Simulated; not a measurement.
Task: KBr (rock salt, Fm-3m) is relaxed with the unnamed program at the r²SCAN level (PAW). What lattice parameters of the conventional cell result?

Result: a = 6.609 Å.

Task: Is it a metal or does it have a gap at this level?

Result: A gap of 5.07 eV, direct.

Measured, for comparison: gap (eV) 7.40 [temperature not stated; as given in arXiv:cond-mat/9809176] against 5.07; a (Å) 6.541 [0 K or low temperature; as given in Klaus Doll, Hermann Stoll, Physical review. B, Condensed matter (1998), arXiv:cond-mat/9801031] against 6.609. The calculation is for a static lattice.

Symmetry was held in the r²SCAN relaxation; phonons on a q-mesh show no instability. Scalar-relativistic: spin–orbit coupling is off unless named, which matters more the heavier the elements.

Potentials: the later of the program's two PAW sets.
